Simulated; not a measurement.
# SiNH5 (singlet): correlated methods under varied settings at distance N1–H4 along a hydrogen transfer = 1.176 Å

Aim: run SiNH5 (singlet) at one geometry under a spread of methods and options, and see what each costs and gives.

Method: the settings change from run to run; program: unnamed code, Gaussian basis.

3 further runs of the same task are left out: 2 that didn't finish, 1 set aside as unsound or not needed.

## 1. The system

The geometry derives from fragments relaxed apart (PBE0/def2-TZVP) and kept rigid, so it is no stationary point. A hydrogen atom is moved between rigid fragments.

7 atoms, charge 0, spin multiplicity 1.

Atoms are counted from 1 here; the program's logs count them from 0.

Bond lengths: N1–H2 1.012 Å, N1–H3 1.012 Å, N1–H4 1.176 Å, H4–Si5 1.657 Å, Si5–H6 1.526 Å, Si5–H7 1.526 Å. Angles: H2–N1–H3 107.1°, H2–N1–H4 107.1°, H3–N1–H4 107.1°, N1–H4–Si5 180.0°, H4–Si5–H6 113.7°, H4–Si5–H7 113.7°, H6–Si5–H7 91.2°.

## 2. CCSDT(Q)/B on RHF/STO-3G

in.yaml reads:

```yaml
crystal:
  periodic: [false, false, false]
  atoms:
    - {symbol: N, position_ang: [-1.847949, 0.025300, -0.018825]}
    - {symbol: H, position_ang: [-2.145229, 0.993134, -0.018825]}
    - {symbol: H, position_ang: [-2.145228, -0.376999, 0.861435]}
    - {symbol: H, position_ang: [-0.671949, 0.025300, -0.018825]}
    - {symbol: Si, position_ang: [0.985051, 0.025300, -0.018825]}
    - {symbol: H, position_ang: [1.597231, -0.848984, 1.071187]}
    - {symbol: H, position_ang: [1.597231, -0.848984, -1.108837]}
basis:
  gaussian: {orbitals: STO-3G}
magnetization: {spin_polarized: false}
correlation: {method: ccsdt_q_b, electrons: all}
```

Run with:

```
$ dft run in.yaml --threads 1 --pin off --events-out ev --progress --plain --max-ram 2393MiB
```

The program printed:

```text
Functional definition: HF
  name "HF"
  cite "Fock, Z. Phys. 61, 126 (1930) doi:10.1007/BF01340294"
  parent pbe
  exchange = exact_x
  correlation = 0
311 factors; integrals over basis functions are off by at most 2.7e-8 eV
mean field evaluation 1: about -9307.0384 eV, gradient 1.7e1 eV
mean field evaluation 2: about -9307.0940 eV, gradient 1.7e1 eV
mean field evaluation 4: about -9308.2199 eV, gradient 1.1e0 eV
mean field evaluation 8: about -9308.2345 eV, gradient 1.8e-2 eV
mean field evaluation 16: about -9308.1772 eV, gradient 3.3e-1 eV
mean field -9308.23445538 eV, -342.0713068875 hartree, gradient 9.6e-7 eV, S^2 0.000000; 0 other end points of the search recorded, 0 dependent functions left out; unrestricted orbitals would lower it
reference -9308.23445538 eV, -342.0713068875 hartree; 13, 13 occupied and 6, 6 virtual orbitals, 311 factors
second order -2.62898315 eV of doubles, -0.00000000 eV of singles
cycle   1  -3.28540540 eV  change   -6.6e-1 eV  update   7.8e-2
cycle   2  -3.69450220 eV  change   -4.1e-1 eV  update   3.9e-2
cycle   3  -3.75756308 eV  change   -6.3e-2 eV  update   1.9e-2
cycle   4  -3.77184765 eV  change   -1.4e-2 eV  update   1.1e-2
cycle   5  -3.77759610 eV  change   -5.7e-3 eV  update   6.3e-3
cycle   6  -3.77836363 eV  change   -7.7e-4 eV  update   3.0e-3
cycle   7  -3.77775519 eV  change    6.1e-4 eV  update   1.3e-3
cycle   8  -3.77880713 eV  change   -1.1e-3 eV  update   6.8e-4
cycle   9  -3.77912172 eV  change   -3.1e-4 eV  update   3.0e-4
cycle  10  -3.77897413 eV  change    1.5e-4 eV  update   1.6e-4
cycle  11  -3.77893255 eV  change    4.2e-5 eV  update   7.2e-5
cycle  12  -3.77891325 eV  change    1.9e-5 eV  update   2.8e-5
cycle  13  -3.77892508 eV  change   -1.2e-5 eV  update   1.4e-5
cycle  14  -3.77894357 eV  change   -1.8e-5 eV  update   6.8e-6
cycle  15  -3.77895039 eV  change   -6.8e-6 eV  update   3.1e-6
cycle  16  -3.77895111 eV  change   -7.2e-7 eV  update   1.6e-6
perturbative correction -0.00291508 eV, -0.0001071273 hartree
Total energy: -9312.01632158 eV, -342.2102879066 hartree
```

Wall time 0.87 s (1 thread of Arm Neoverse V2, shared host).

From the report: correlation -3.7819 eV; T1 0.012; largest double amplitude 0.19.

## 3. BCCD(T) on RHF/def2-mTZVP

Changes to in.yaml since step 2:

```diff
@@ -11,4 +11,5 @@
 basis:
-  gaussian: {orbitals: STO-3G}
+  gaussian: {orbitals: def2-mTZVP}
 magnetization: {spin_polarized: false}
-correlation: {method: ccsdt_q_b, electrons: all}
+correlation: {method: bccd_t, electrons: valence, diis_vectors: 4}
+scf: {omitted_lower_state_checks: [cluster_reference]}
```

The command is unchanged.

The program printed:

```text
Functional definition: HF
  name "HF"
  cite "Fock, Z. Phys. 61, 126 (1930) doi:10.1007/BF01340294"
  parent pbe
  exchange = exact_x
  correlation = 0
these checks for a lower state are left out or cut short: cluster_reference
519 factors; integrals over basis functions are off by at most 1.1e-3 eV
mean field evaluation 1: about -9416.2434 eV, gradient 3.5e1 eV
mean field evaluation 2: about -9416.2444 eV, gradient 3.5e1 eV
mean field evaluation 4: about -9419.4243 eV, gradient 2.9e0 eV
mean field evaluation 8: about -9419.5341 eV, gradient 2.0e-1 eV
mean field -9419.53515491 eV, -346.1615321527 hartree, gradient 1.1e-6 eV, S^2 0.000000; 0 other end points of the search recorded, 0 dependent functions left out; unrestricted orbitals would lower it
6 core orbitals not correlated: weight in the atoms' cores, before any rotation towards them, 1.000 or more for the frozen orbitals, at most 0.000 for the correlated occupied ones
reference -9419.53515491 eV, -346.1615321527 hartree; 7, 7 occupied and 43, 43 virtual orbitals, 519 factors
second order -7.29385224 eV of doubles, -0.00000000 eV of singles
cycle   1  -7.83328835 eV  change   -5.4e-1 eV  update   8.3e-2
cycle   2  -8.17161568 eV  change   -3.4e-1 eV  update   3.3e-2
cycle   3  -8.23588315 eV  change   -6.4e-2 eV  update   1.7e-2
cycle   4  -8.23479508 eV  change    1.1e-3 eV  update   6.9e-3
cycle   5  -8.23371900 eV  change    1.1e-3 eV  update   3.4e-3
cycle   6  -8.23190424 eV  change    1.8e-3 eV  update   1.5e-3
cycle   7  -8.23150865 eV  change    4.0e-4 eV  update   9.1e-4
cycle   8  -8.23156324 eV  change   -5.5e-5 eV  update   4.3e-4
cycle   9  -8.23194201 eV  change   -3.8e-4 eV  update   1.9e-4
cycle  10  -8.23208460 eV  change   -1.4e-4 eV  update   1.1e-4
cycle  11  -8.23212602 eV  change   -4.1e-5 eV  update   4.9e-5
cycle  12  -8.23212990 eV  change   -3.9e-6 eV  update   3.1e-5
cycle  13  -8.23212741 eV  change    2.5e-6 eV  update   1.5e-5
perturbative correction -0.28002800 eV, -0.0102908390 hartree
Total energy: -9428.04731031 eV, -346.4743480941 hartree
Checks for a lower state left out: cluster_reference
```

Run time: 1.1 s. Hardware: 1 thread of Arm Neoverse V2, shared host.

From the report: correlation -8.5122 eV; largest double amplitude 0.11.

## 4. CCSD on RHF/cc-pVDZ

Changes to in.yaml since step 3:

```diff
@@ -11,5 +11,5 @@
 basis:
-  gaussian: {orbitals: def2-mTZVP}
+  gaussian: {orbitals: cc-pVDZ}
 magnetization: {spin_polarized: false}
-correlation: {method: bccd_t, electrons: valence, diis_vectors: 4}
-scf: {omitted_lower_state_checks: [cluster_reference]}
+correlation: {method: ccsd, electrons: outside_noble_gas}
+scf: {lower_state_search: light}
```

Launched as before.

The program printed:

```text
Functional definition: HF
  name "HF"
  cite "Fock, Z. Phys. 61, 126 (1930) doi:10.1007/BF01340294"
  parent pbe
  exchange = exact_x
  correlation = 0
534 factors; integrals over basis functions are off by at most 1.3e-3 eV
mean field evaluation 1: about -9416.6819 eV, gradient 3.1e1 eV
mean field evaluation 2: about -9416.6832 eV, gradient 3.1e1 eV
mean field evaluation 4: about -9419.2174 eV, gradient 2.6e0 eV
mean field evaluation 8: about -9419.3072 eV, gradient 1.7e-1 eV
mean field evaluation 16: about -9419.2828 eV, gradient 9.4e-1 eV
mean field -9419.30797929 eV, -346.1531836028 hartree, gradient 3.3e-6 eV, S^2 0.000000; 0 other end points of the search recorded, 0 dependent functions left out; unrestricted orbitals would lower it
6 core orbitals not correlated: weight in the atoms' cores, before any rotation towards them, 1.000 or more for the frozen orbitals, at most 0.000 for the correlated occupied ones
reference -9419.30797929 eV, -346.1531836028 hartree; 7, 7 occupied and 44, 44 virtual orbitals, 534 factors
second order -8.02203495 eV of doubles, -0.00000000 eV of singles
cycle   1  -8.72617062 eV  change   -7.0e-1 eV  update   8.1e-2
cycle   2  -9.06531739 eV  change   -3.4e-1 eV  update   3.2e-2
cycle   3  -9.13350435 eV  change   -6.8e-2 eV  update   1.6e-2
cycle   4  -9.13300034 eV  change    5.0e-4 eV  update   7.0e-3
cycle   5  -9.13323261 eV  change   -2.3e-4 eV  update   3.5e-3
cycle   6  -9.13342755 eV  change   -1.9e-4 eV  update   1.7e-3
cycle   7  -9.13287615 eV  change    5.5e-4 eV  update   8.2e-4
cycle   8  -9.13307144 eV  change   -2.0e-4 eV  update   3.8e-4
cycle   9  -9.13319497 eV  change   -1.2e-4 eV  update   1.6e-4
cycle  10  -9.13313494 eV  change    6.0e-5 eV  update   6.4e-5
cycle  11  -9.13316195 eV  change   -2.7e-5 eV  update   3.3e-5
cycle  12  -9.13316070 eV  change    1.2e-6 eV  update   1.8e-5
cycle  13  -9.13316608 eV  change   -5.4e-6 eV  update   1.1e-5
Total energy: -9428.44114538 eV, -346.4888212656 hartree
```

Run time: 0.81 s. Hardware: 1 thread of Arm Neoverse V2, shared host.

From the report: correlation -9.1332 eV; T1 0.015; largest double amplitude 0.11.

## 5. HF/6-31G

Changes to in.yaml since step 4:

```diff
@@ -11,5 +11,6 @@
 basis:
-  gaussian: {orbitals: cc-pVDZ}
-magnetization: {spin_polarized: false}
-correlation: {method: ccsd, electrons: outside_noble_gas}
-scf: {lower_state_search: light}
+  gaussian: {orbitals: 6-31G}
+magnetization: {spin_polarized: true, initial_magnetization: 0}
+hamiltonian: {xc: hf}
+accuracy: high
+output: {orbitals: {seedname: orbitals}}
```

Launched as before.

The program printed:

```text
Functional definition: HF
  name "HF"
  cite "Fock, Z. Phys. 61, 126 (1930) doi:10.1007/BF01340294"
  parent pbe
  exchange = exact_x
  correlation = 0
771 factors; integrals over basis functions are off by at most 3.8e-9 eV
mean field evaluation 1: about -9414.9156 eV, gradient 2.0e1 eV
mean field evaluation 2: about -9414.9153 eV, gradient 2.0e1 eV
mean field evaluation 4: about -9417.0072 eV, gradient 1.5e0 eV
mean field evaluation 8: about -9417.0693 eV, gradient 5.5e-3 eV
mean field evaluation 16: about -9417.1523 eV, gradient 5.9e-1 eV
mean field -9417.24548035 eV, -346.0773881646 hartree, gradient 2.4e-8 eV, S^2 0.531273; 1 other end points of the search recorded, 0 dependent functions left out
reference -9417.24548035 eV, -346.0773881646 hartree; 13, 13 occupied and 19, 19 virtual orbitals, 771 factors
Total energy: -9417.24548035 eV, -346.0773881646 hartree
```

It took 0.48 s on 1 thread of Arm Neoverse V2, shared host.

From the report: ⟨S²⟩ of the determinant 0.531 (pure singlet: 0.00). The determinant is far from a pure spin state, so its energy mixes those of several spin states (harmless only where they are near-degenerate, as at dissociation).

## 6. NEVPT4(SD)(8,7)/STO-3G

Changes to in.yaml since step 5:

```diff
@@ -11,6 +11,3 @@
 basis:
-  gaussian: {orbitals: 6-31G}
-magnetization: {spin_polarized: true, initial_magnetization: 0}
-hamiltonian: {xc: hf}
-accuracy: high
-output: {orbitals: {seedname: orbitals}}
+  gaussian: {orbitals: STO-3G}
+correlation: {method: fic_nevpt4_sd, electrons: outside_noble_gas, active_space: {window: {electrons: 8, orbitals: 7}, states: [{multiplicity: 1, weights: [1, 1, 1, 1]}], root: 0}}
```

Launched as before.

The program printed:

```text
Functional definition: HF
  name "HF"
  cite "Fock, Z. Phys. 61, 126 (1930) doi:10.1007/BF01340294"
  parent pbe
  exchange = exact_x
  correlation = 0
311 factors; integrals over basis functions are off by at most 2.7e-8 eV
mean field evaluation 1: about -9307.0384 eV, gradient 1.7e1 eV
mean field evaluation 2: about -9307.0940 eV, gradient 1.7e1 eV
mean field evaluation 4: about -9308.2199 eV, gradient 1.1e0 eV
mean field evaluation 8: about -9308.2345 eV, gradient 1.8e-2 eV
mean field -9308.23445538 eV, -342.0713068875 hartree, gradient 9.6e-7 eV, S^2 0.000000; 0 other end points of the search recorded, 0 dependent functions left out; unrestricted orbitals would lower it
reference -9308.23445538 eV, -342.0713068875 hartree; 13, 13 occupied and 6, 6 virtual orbitals, 311 factors
state -9309.68948651 eV, -342.1247782951 hartree
state -9305.57093766 eV, -341.9734244166 hartree
state -9304.43590607 eV, -341.9317127749 hartree
state -9303.33196680 eV, -341.8911437549 hartree
state -9309.68948651 eV, -342.1247782951 hartree; corrected -9311.87420606 eV, -342.2050652578 hartree
state -9305.57093766 eV, -341.9734244166 hartree; corrected -9308.17197911 eV, -342.0690109268 hartree
state -9304.43590607 eV, -341.9317127749 hartree; corrected -9307.38845108 eV, -342.0402168028 hartree
state -9303.33196680 eV, -341.8911437549 hartree; corrected -9305.63509287 eV, -341.9757820771 hartree
Total energy: -9311.87420606 eV, -342.2050652578 hartree
```

Run time: 6 s. Hardware: 1 thread of Arm Neoverse V2, shared host.

From the report: 1,225 determinants; active occupations (of the averaged states) 1.97, 1.77, 1.72, 1.62, 0.84, 0.04, 0.04.

## 7. NEVPT4(SD)(2,3)/STO-3G

Changes to in.yaml since step 6:

```diff
@@ -12,2 +12,3 @@
   gaussian: {orbitals: STO-3G}
-correlation: {method: fic_nevpt4_sd, electrons: outside_noble_gas, active_space: {window: {electrons: 8, orbitals: 7}, states: [{multiplicity: 1, weights: [1, 1, 1, 1]}], root: 0}}
+correlation: {method: fic_nevpt4_sd, electrons: valence, active_space: {window: {electrons: 2, orbitals: 3}, states: [{multiplicity: 1, weights: [1, 0.5, 1, 1]}], root: 0}}
+accuracy: high
```

Launched as before.

The program printed:

```text
Functional definition: HF
  name "HF"
  cite "Fock, Z. Phys. 61, 126 (1930) doi:10.1007/BF01340294"
  parent pbe
  exchange = exact_x
  correlation = 0
318 factors; integrals over basis functions are off by at most 1.3e-8 eV
mean field evaluation 1: about -9307.0326 eV, gradient 1.7e1 eV
mean field evaluation 2: about -9307.0937 eV, gradient 1.7e1 eV
mean field evaluation 4: about -9308.2201 eV, gradient 1.1e0 eV
mean field evaluation 8: about -9308.2345 eV, gradient 2.1e-2 eV
mean field -9308.23445539 eV, -342.0713068877 hartree, gradient 9.1e-9 eV, S^2 0.000000; 0 other end points of the search recorded, 0 dependent functions left out; unrestricted orbitals would lower it
reference -9308.23445539 eV, -342.0713068877 hartree; 13, 13 occupied and 6, 6 virtual orbitals, 318 factors
state -9308.49159584 eV, -342.0807566250 hartree
state -9304.39136684 eV, -341.9300759884 hartree
state -9300.61571369 eV, -341.7913232945 hartree
state -9295.97493026 eV, -341.6207776490 hartree
state -9308.49159584 eV, -342.0807566250 hartree; corrected -9311.78749223 eV, -342.2018785831 hartree
state -9304.39136684 eV, -341.9300759884 hartree; corrected -9308.05360708 eV, -342.0646608347 hartree
state -9300.61571369 eV, -341.7913232945 hartree; corrected -9304.73004348 eV, -341.9425221254 hartree
state -9295.97493026 eV, -341.6207776490 hartree; corrected -9299.79811204 eV, -341.7612769878 hartree
Total energy: -9311.78749223 eV, -342.2018785831 hartree
```

Run time: 0.33 s. Hardware: 1 thread of Arm Neoverse V2, shared host.

From the report: 9 determinants; active occupations (of the averaged states) 1.00, 0.71, 0.29.

## 8. CCSD on RHF/cc-pVDZ

Changes to in.yaml since step 7:

```diff
@@ -11,4 +11,5 @@
 basis:
-  gaussian: {orbitals: STO-3G}
-correlation: {method: fic_nevpt4_sd, electrons: valence, active_space: {window: {electrons: 2, orbitals: 3}, states: [{multiplicity: 1, weights: [1, 0.5, 1, 1]}], root: 0}}
-accuracy: high
+  gaussian: {orbitals: cc-pVDZ}
+magnetization: {spin_polarized: false}
+correlation: {method: ccsd, electrons: all}
+scf: {omitted_lower_state_checks: [cluster_reference]}
```

The command is unchanged.

The program printed:

```text
Functional definition: HF
  name "HF"
  cite "Fock, Z. Phys. 61, 126 (1930) doi:10.1007/BF01340294"
  parent pbe
  exchange = exact_x
  correlation = 0
these checks for a lower state are left out or cut short: cluster_reference
534 factors; integrals over basis functions are off by at most 1.3e-3 eV
mean field evaluation 1: about -9416.6819 eV, gradient 3.1e1 eV
mean field evaluation 2: about -9416.6832 eV, gradient 3.1e1 eV
mean field evaluation 4: about -9419.2174 eV, gradient 2.6e0 eV
mean field evaluation 8: about -9419.3072 eV, gradient 1.7e-1 eV
mean field -9419.30797929 eV, -346.1531836028 hartree, gradient 3.3e-6 eV, S^2 0.000000; 0 other end points of the search recorded, 0 dependent functions left out; unrestricted orbitals would lower it
reference -9419.30797929 eV, -346.1531836028 hartree; 13, 13 occupied and 44, 44 virtual orbitals, 534 factors
second order -8.27930676 eV of doubles, -0.00000000 eV of singles
cycle   1  -8.96619148 eV  change   -6.9e-1 eV  update   8.0e-2
cycle   2  -9.30352219 eV  change   -3.4e-1 eV  update   3.2e-2
cycle   3  -9.37165602 eV  change   -6.8e-2 eV  update   1.6e-2
cycle   4  -9.37074780 eV  change    9.1e-4 eV  update   6.9e-3
cycle   5  -9.37102252 eV  change   -2.7e-4 eV  update   3.5e-3
cycle   6  -9.37127525 eV  change   -2.5e-4 eV  update   1.7e-3
cycle   7  -9.37068041 eV  change    5.9e-4 eV  update   8.2e-4
cycle   8  -9.37087407 eV  change   -1.9e-4 eV  update   3.8e-4
cycle   9  -9.37100563 eV  change   -1.3e-4 eV  update   1.6e-4
cycle  10  -9.37094261 eV  change    6.3e-5 eV  update   6.5e-5
cycle  11  -9.37097169 eV  change   -2.9e-5 eV  update   3.4e-5
cycle  12  -9.37097112 eV  change    5.7e-7 eV  update   1.9e-5
Total energy: -9428.67895041 eV, -346.4975604394 hartree
Checks for a lower state left out: cluster_reference
```

Wall time 1.5 s (1 thread of Arm Neoverse V2, shared host).

From the report: correlation -9.3710 eV; T1 0.011; largest double amplitude 0.11.

## 9. CISD/cc-pVDZ

Changes to in.yaml since step 8:

```diff
@@ -12,4 +12,3 @@
   gaussian: {orbitals: cc-pVDZ}
-magnetization: {spin_polarized: false}
-correlation: {method: ccsd, electrons: all}
-scf: {omitted_lower_state_checks: [cluster_reference]}
+correlation: {active_space: {ras: {orbitals: [7, 0, 44], electrons: 14, max_holes: 2, max_particles: 2}, fixed_orbitals: true}}
+scf: {lower_state_search: full}
```

The command is unchanged.

The program printed:

```text
Functional definition: HF
  name "HF"
  cite "Fock, Z. Phys. 61, 126 (1930) doi:10.1007/BF01340294"
  parent pbe
  exchange = exact_x
  correlation = 0
534 factors; integrals over basis functions are off by at most 1.3e-3 eV
mean field evaluation 1: about -9416.6819 eV, gradient 3.1e1 eV
mean field evaluation 2: about -9416.6832 eV, gradient 3.1e1 eV
mean field evaluation 4: about -9419.2174 eV, gradient 2.6e0 eV
mean field evaluation 8: about -9419.3072 eV, gradient 1.7e-1 eV
mean field -9419.30797929 eV, -346.1531836028 hartree, gradient 3.3e-6 eV, S^2 0.000000; 0 other end points of the search recorded, 0 dependent functions left out
reference -9419.30797929 eV, -346.1531836028 hartree; 13, 13 occupied and 44, 44 virtual orbitals, 534 factors
state -9427.50292394 eV, -346.4543422636 hartree
Total energy: -9427.50292394 eV, -346.4543422636 hartree
```

It took 3 s on 1 thread of Arm Neoverse V2, shared host.

From the report: 135,213 determinants.

## 10. The runs in one table

| level | correlated | functions | energy (eV) | time |
| --- | --- | --- | --- | --- |
| CCSDT(Q)/B on RHF/STO-3G | all | 19 | -9312.0163 | 0.87 s |
| BCCD(T) on RHF/def2-mTZVP | valence | 56 | -9428.0473 | 1.1 s |
| CCSD on RHF/cc-pVDZ | outside noble gas | 57 | -9428.4411 | 0.81 s |
| HF/6-31G |  | 32 | -9417.2455 | 0.48 s |
| NEVPT4(SD)(8,7)/STO-3G (lowest root of an average) | outside noble gas | 19 | -9311.8742 | 6 s |
| NEVPT4(SD)(2,3)/STO-3G (lowest root of an average) | valence | 19 | -9311.7875 | 0.33 s |
| CCSD on RHF/cc-pVDZ | all | 57 | -9428.6790 | 1.5 s |
| CISD/cc-pVDZ | valence | 57 | -9427.5029 | 3 s |

## 11. Results

```
quantity                                                       value
    runs                                                           8
quickest  NEVPT4(SD)(2,3)/STO-3G (lowest root of an average), 0.33 s
 slowest     NEVPT4(SD)(8,7)/STO-3G (lowest root of an average), 6 s
```

**Reading.** Total energies in different bases, with other cores or another treatment of relativity can't be set against each other. NEVPT4(SD)(8,7)/STO-3G (lowest root of an average) took 18 times as long as NEVPT4(SD)(2,3)/STO-3G (lowest root of an average); the jobs differ in more than the method.
